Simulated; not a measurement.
Results of r²SCAN (PAW) for fcc Pb.

Numerical settings: plane-wave cutoff 600 eV, 22×22×22 k mesh, Fermi–Dirac smearing of the program's default width, scalar-relativistic PAW data made under PBE.

Computed at the level's own relaxed cell.

```
CELL_PARAMETERS angstrom
      0.00000     2.49689     2.49689
      2.49689     0.00000     2.49689
      2.49689     2.49689     0.00000
ATOMIC_POSITIONS crystal
  Pb 0.00000 0.00000 0.00000
```

Q: Give the elastic tensor (Voigt notation, GPa, ions relaxed, in the Cartesian axes of the cell as printed).

A: 
```
   50.5    40.9    40.9     0.0     0.0     0.0
   40.9    50.5    40.9     0.0     0.0     0.0
   40.9    40.9    50.5     0.0     0.0     0.0
    0.0     0.0     0.0    17.1     0.0     0.0
    0.0     0.0     0.0     0.0    17.1     0.0
    0.0     0.0     0.0     0.0     0.0    17.1
```

Measured, for comparison: elastic constant C11 50 GPa, elastic constant C12 42 GPa, elastic constant C44 15 GPa (temperature not stated, not corrected to a static lattice; as tabulated in Brink et al. (2023), arXiv:2211.14170). Computed less measured: elastic constant C11 +1.0 %, elastic constant C12 -2.6 %, elastic constant C44 +14 %. Lead softens markedly on warming, in relative terms most of all in C44, so a static lattice should come out stiffer than a room-temperature measurement. If the measured values are from room temperature, neither the close match in C11 nor the excess in C44 shows the method's own error.

Spin–orbit coupling is not included; it can shift volumes and moduli of such heavy elements.

The computed numbers hold no vibrational or temperature effects.
